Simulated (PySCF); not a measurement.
# C2H4 (ethylene) at 3 levels

Aim: a comparison of 3 runs (B2PLYP/STO-3G, NEVPT2(2,2)/STO-3G, CISD/STO-3G) of C2H4 (ethylene). 

The results are computed with PySCF 2.14.0.

2 further runs of the same task are left out: 2 set aside as unsound or not needed.

**Experimental background.**

Ethylene is a planar molecule of D₂h symmetry, its two CH₂ groups joined by a σ and a π bond, and the spin–spin couplings map this framework. They were measured by ¹³C NMR on gaseous, doubly enriched ¹³C₂H₄ at room temperature and extrapolated to zero density. The one-bond couplings are ¹J(C,C) = 67.92 ± 0.02 Hz and ¹J(C,H) = 156.03 ± 0.02 Hz, and ²J(C,H) is −2.55 Hz [1]. Between protons the coupling is 2.53 Hz within a CH₂ group, 11.81 Hz cis and 19.18 Hz trans across the double bond, each ± 0.02 Hz [1]. The absolute shieldings of the isolated molecule, referenced to external liquid TMS, are 64.367 ± 0.003 ppm for ¹³C and 25.462 ± 0.002 ppm for ¹H [1].

The molecular symmetry divides the vibrations into infrared-active and infrared-inactive sets. Gas-phase fundamentals quoted from earlier work include the active modes ν₇ (CH₂ wag) at 949.3, ν₁₂ (CH₂ scissoring) at 1443.5, ν₁₁ (CH stretch) at 2988.7 and ν₉ (CH stretch) at 3105.5 cm⁻¹, and the inactive ν₈ at 943 and ν₃ (scissoring) at 1342 cm⁻¹ [4]. Anharmonicity is decisive for the CH stretches, whose harmonic wavenumbers lie higher by roughly 150 cm⁻¹.

Condensed surroundings move these bands unevenly. For ethylene held in a type I clathrate hydrate at 6 K, tentative assignments put ν₇ at 949.54, a component of ν₁₂ at 1434.79, ν₁₁ at 2974.33 and ν₉ at 3090.16 cm⁻¹ [4]. The wag is thus almost unmoved, while the CH stretches fall by 14–15 cm⁻¹. Bands tentatively given to ν₈ (937.25), ν₄ (1023.79), ν₆ (1222.66) and ν₃ (1338.13 cm⁻¹) also appear there [4], presumably because the water cage lowers the symmetry. Ethylene formed by adding hydrogen atoms to C₂H₂ ice at 10 K shows ν₇ at 956 and ν₁₂ at 1437 cm⁻¹ in reflection–absorption spectra [3]; the wag is here about 7 cm⁻¹ above its gas value.

Ethylene gas flowing in argon over activated carbon gave bands at 950, 1420, 2970 and 3129 cm⁻¹ [5]. The first agrees with ν₇. The others lie 19–24 cm⁻¹ from the nearest infrared-active gas-phase fundamentals listed here, possibly because they mark maxima of rotational envelopes, and are doubtful as band origins.

The π electrons give rise to the first strong absorption in the vacuum ultraviolet. At 1 mbar, ethylene gas shows a doublet with peaks at 172.8 and 174.1 nm [6], or 7.1–7.2 eV. The peaks stand on a continuum, and added argon shifts them to the red [6]. They fall where the π→3s Rydberg transition is known to begin, overlapping the broad π→π* band, so neither is a vertical π→π* energy.

Although it has no dipole moment, the neutral molecule binds a positron: resonant annihilation in low-pressure gas gives a binding energy of 20 ± 10 meV, the wide error bar reflecting additional uncertainties in the measurement [2].

Sources

[1] "Gas-Phase Studies of NMR Shielding and Indirect Spin–Spin Coupling in 13C-Enriched Ethane and Ethylene" (2024, doi:10.3390/molecules29184460)
[2] "Effect of chlorination on positron binding to hydrocarbons: experiment and theory" (2021, arXiv:2104.05338)
[3] "Formation of complex molecules in translucent clouds: Acetaldehyde, vinyl alcohol, ketene, and ethanol via nonenergetic processing of C2H2 ice" (2020, arXiv:2002.06971)
[4] "Infrared spectroscopy of clathrate hydrates for planetary science: the ethylene case" (2021, arXiv:2104.07107)
[5] "Ethylene Elimination Using Activated Carbons Obtained from Baru (Dipteryx alata vog.) Waste and Impregnated with Copper Oxide" (2024, doi:10.3390/molecules29122717)
[6] "Absorption spectroscopy of xenon and ethylene-noble gas mixtures at high pressure: Towards Bose-Einstein condensation of vacuum ultraviolet photons" (2016, arXiv:1608.00502)

This is context; the session makes no direct comparison.

### 1 The molecule

C2H4 has 6 atoms, charge 0, and is taken as a singlet. SMILES: `C=C`. The C1–H4 distance was set to 1.302 Å, away from the relaxed value.

Bond lengths: C1–C2 1.323 Å, C1–H3 1.085 Å, C2–H5 1.085 Å, C2–H6 1.085 Å. Angles: C1–C2–H5 121.7°, C1–C2–H6 121.7°, C2–C1–H3 121.7°, H5–C2–H6 116.7°. A long bond or contact: C1–H4 1.302 Å.

### 2 A single-point energy at B2PLYP/STO-3G (run 1)

The input, job.py:

```python
from pyscf import gto, dft, mp

molecule = gto.M(
    atom='''
C     -0.033430    -0.574096     0.056752
C      0.141500     0.705784     0.342382
H      0.085990    -1.346896     0.808512
H     -0.357440    -0.969100    -1.140500
H      0.021920     1.478584    -0.409338
H      0.411520     1.034934     1.340052
''',
    max_memory=1860,
    verbose=3,
    basis='sto-3g',
)

calc0 = dft.RKS(molecule, xc='0.53*HF + 0.47*B88, 0.73*LYP')
calc0.grids.level = 5
calc0.conv_tol = 1e-10
calc0.kernel()
if not calc0.converged:
    calc0 = calc0.newton().run(calc0.mo_coeff, calc0.mo_occ)

pt = mp.MP2(calc0, frozen=2).run()
energy = calc0.e_tot + 0.27 * pt.e_corr
print('PT2 part  %.8f' % (0.27 * pt.e_corr))
print('E(%s) = %.9f' % ('B2PLYP', energy))
```

On the command line:

```sh
$ OMP_NUM_THREADS=1 python job.py
```

The log of the run:

```text
converged SCF energy = -77.4071813945867
E(RMP2) = -77.5701262196135  E_corr = -0.162944825026754
E(SCS-RMP2) = -77.5846927016048  E_corr = -0.177511307018103
PT2 part  -0.04399510
E(B2PLYP) = -77.451176497
```

Run time: 2.2 s. Hardware: 1 thread of Arm Neoverse V1, shared host; peak memory 0.18 GiB.

### 3 A single-point energy at NEVPT2(2,2)/STO-3G (run 2)

The input, calc.py:

```python
import numpy
from pyscf import gto, scf, mp, mcscf, mrpt

mol = gto.M(
    atom='''
C       -0.033430      -0.574096       0.056752
C        0.141500       0.705784       0.342382
H        0.085990      -1.346896       0.808512
H       -0.357440      -0.969100      -1.140500
H        0.021920       1.478584      -0.409338
H        0.411520       1.034934       1.340052
''',
    charge=0,
    verbose=3,
    max_memory=1860,
    basis='sto-3g',
)

mf = mol.RHF()
mf.conv_tol = 1e-10
mf.kernel()
if not mf.converged:
    mf = mf.newton().run(mf.mo_coeff, mf.mo_occ)

pt = mp.MP2(scf.addons.convert_to_uhf(mf)).run()
noons, natorbs = mcscf.addons.make_natural_orbitals(pt)
print('natural occupations', numpy.round(noons[:40], 4))
cas = mcscf.CASSCF(mf, 2, 2)
cas.fix_spin_(ss=0.0)
cas.natorb = True
cas.kernel(natorbs)
e_pt2 = mrpt.NEVPT(cas).kernel()
e_tot = cas.e_tot + e_pt2
print(f'total energy: {e_tot:.8f} hartree')
```

On the command line:

```sh
$ OMP_NUM_THREADS=1 python calc.py
```

The log of the run:

```text
converged SCF energy = -77.0429889408737
E(UMP2) = -77.1714581044872  E_corr = -0.128469163613523
E(SCS-UMP2) = -77.1827612079337  E_corr = -0.139772267059965
natural occupations [2.     2.     1.9912 1.9886 1.988  1.9833 1.9791 1.9483 0.0523 0.0197
 0.0162 0.0116 0.0111 0.0105]
CASSCF energy = -77.0857102869407
CASCI E = -77.0857102869407  E(CI) = -1.20614084858485  S^2 = 0.0000000
Sr    (-1)',   E = -0.00000000000003
Si    (+1)',   E = -0.00000000000002
Sijrs (0)  ,   E = -0.06709622253516
Sijr  (+1) ,   E = -0.00000000011547
Srsi  (-1) ,   E = -0.00000000009502
Srs   (-2) ,   E = -0.00041937632945
Sij   (+2) ,   E = -0.00085108666935
Sir   (0)' ,   E = -0.02692317922004
Nevpt2 Energy = -0.095289864964546
total energy: -77.18100015 hartree
```

It took 0.87 s on 1 thread of Arm Neoverse V1, shared host; peak memory 0.12 GiB.

### 4 A single-point energy at CISD/STO-3G (run 3)

The input, mol.xyz:

```xyz
6

C     -0.033430    -0.574096     0.056752
C      0.141500     0.705784     0.342382
H      0.085990    -1.346896     0.808512
H     -0.357440    -0.969100    -1.140500
H      0.021920     1.478584    -0.409338
H      0.411520     1.034934     1.340052
```

The input, calc.py:

```python
from pyscf import gto, ci

molecule = gto.M(
    atom='mol.xyz',
    charge=0,
    basis='sto-3g',
    spin=0,
    verbose=4,
    max_memory=1860,
)

mf = molecule.RHF()
mf.conv_tol = 1e-10
mf.kernel()
if not mf.converged:
    mf = mf.newton().run(mf.mo_coeff, mf.mo_occ)

cisd = ci.CISD(mf, frozen=2)
cisd.kernel()
e_final = cisd.e_tot
print('Final energy', e_final)
```

On the command line:

```sh
$ OMP_NUM_THREADS=1 python calc.py
```

The log of the run:

```text
PySCF version 2.14.0

[INPUT] num. atoms = 6
[INPUT] num. electrons = 16
[INPUT] charge = 0
[INPUT] spin (= nelec alpha-beta = 2S) = 0
[INPUT] symmetry False subgroup None
[INPUT] Mole.unit = angstrom
[INPUT] Symbol           X                Y                Z      unit          X                Y                Z       unit  Magmom
[INPUT]  1 C     -0.033430000000  -0.574096000000   0.056752000000 AA   -0.063173544344  -1.084884209208   0.107245737021 Bohr   0.0
[INPUT]  2 C      0.141500000000   0.705784000000   0.342382000000 AA    0.267396246626   1.333738463100   0.647008209981 Bohr   0.0
[INPUT]  3 H      0.085990000000  -1.346896000000   0.808512000000 AA    0.162497549451  -2.545264558272   1.527866248424 Bohr   0.0
[INPUT]  4 H     -0.357440000000  -0.969100000000  -1.140500000000 AA   -0.675463705965  -1.831333587316  -2.155232645066 Bohr   0.0
[INPUT]  5 H      0.021920000000   1.478584000000  -0.409338000000 AA    0.041422796650   2.794118812164  -0.773536712377 Bohr   0.0
[INPUT]  6 H      0.411520000000   1.034934000000   1.340052000000 AA    0.777660094781   1.955741817001   2.532331272676 Bohr   0.0

nuclear repulsion = 32.8287981054488
number of shells = 10
number of NR pGTOs = 42
number of NR cGTOs = 14
basis = sto-3g
ecp = {}

******** <class 'pyscf.scf.hf.RHF'> ********
method = RHF
initial guess = minao
damping factor = 0
level_shift factor = 0
DIIS = <class 'pyscf.scf.diis.CDIIS'>
diis_start_cycle = 1
diis_space = 8
diis_damp = 0
SCF conv_tol = 1e-10
SCF conv_tol_grad = None
SCF max_cycles = 50
direct_scf = True
direct_scf_tol = 1e-13
Set gradient conv threshold to 1e-05
Initial guess from minao.
init E= -77.0617016805604
  HOMO = -0.202021470883072  LUMO = 0.200613641066631  gap/eV = 10.95626
cycle= 1 E= -77.0322592066818  delta_E= 0.0294  |g|= 0.156  |ddm|= 2.79
  HOMO = -0.320949401127016  LUMO = 0.331218631247588  gap/eV = 17.74640
cycle= 2 E= -77.0422868207436  delta_E= -0.01  |g|= 0.0392  |ddm|= 0.273
  HOMO = -0.329773479539957  LUMO = 0.32333438621078  gap/eV = 17.77197
cycle= 3 E= -77.042966669365  delta_E= -0.00068  |g|= 0.00825  |ddm|= 0.0828
  HOMO = -0.327543013853374  LUMO = 0.325462783760624  gap/eV = 17.76919
cycle= 4 E= -77.0429880526789  delta_E= -2.14e-05  |g|= 0.00172  |ddm|= 0.0117
  HOMO = -0.326760583747811  LUMO = 0.326250254449708  gap/eV = 17.76933
cycle= 5 E= -77.0429888869161  delta_E= -8.34e-07  |g|= 0.000282  |ddm|= 0.00197
  HOMO = -0.326825159244055  LUMO = 0.326177634531081  gap/eV = 17.76911
cycle= 6 E= -77.0429889356325  delta_E= -4.87e-08  |g|= 9.31e-05  |ddm|= 0.000611
  HOMO = -0.326823105805281  LUMO = 0.326181405975219  gap/eV = 17.76916
cycle= 7 E= -77.0429889408271  delta_E= -5.19e-09  |g|= 9.01e-06  |ddm|= 0.000253
  HOMO = -0.326823857536978  LUMO = 0.326180544219087  gap/eV = 17.76915
cycle= 8 E= -77.0429889408734  delta_E= -4.63e-11  |g|= 7.92e-07  |ddm|= 2.37e-05
  HOMO = -0.326823788401699  LUMO = 0.326180585080079  gap/eV = 17.76915
Extra cycle  E= -77.0429889408737  delta_E= -3.13e-13  |g|= 2.36e-07  |ddm|= 1.18e-06
converged SCF energy = -77.0429889408737

******** <class 'pyscf.ci.cisd.RCISD'> ********
CISD nocc = 6, nmo = 12
frozen orbitals 2
max_cycle = 50
direct = 0
conv_tol = 1e-09
max_cycle = 50
max_space = 12
lindep = 0
nroots = 1
Init t2, MP2 energy = -0.12762318699866
RCISD converged
E(RCISD) = -77.19926024736166  E_corr = -0.1562713064879442
Final energy -77.19926024736166
```

Wall time 0.83 s (1 thread of Arm Neoverse V1, shared host); peak memory 0.12 GiB.

### 5 The series

```tsv
run	level	frozen core orbitals	integration grid	energy (Eh)	dipole moment (D) of the reference	HOMO energy (eV)	LUMO energy (eV)	wall time
1	B2PLYP/STO-3G	2	5	-77.451176	0.04	-7.16	5.58	2.2 s
2	NEVPT2(2,2)/STO-3G	–	–	-77.181000	0.05	-8.89	8.88	0.87 s
3	CISD/STO-3G	2	–	-77.199260	0.05	-8.89	8.88	0.83 s
```

### 6 Results

| quantity | value |
| --- | --- |
| run 3: total energy | -77.19926 Eh |
| run 3: dipole moment (Hartree–Fock density) | 0.05 D |
| run 3: HOMO energy (Hartree–Fock orbitals) | -8.89 eV |
| run 3: LUMO energy (Hartree–Fock orbitals) | 8.88 eV |
| run 3: HOMO–LUMO gap (Hartree–Fock orbitals) | 17.77 eV |
| run 3: correlation energy (2 core orbitals frozen) | -156.3 mEh |

In runs 1, 2, 3 the basis is minimal, so the values are rough. All runs together took 3.9 s, the longest 2.2 s.
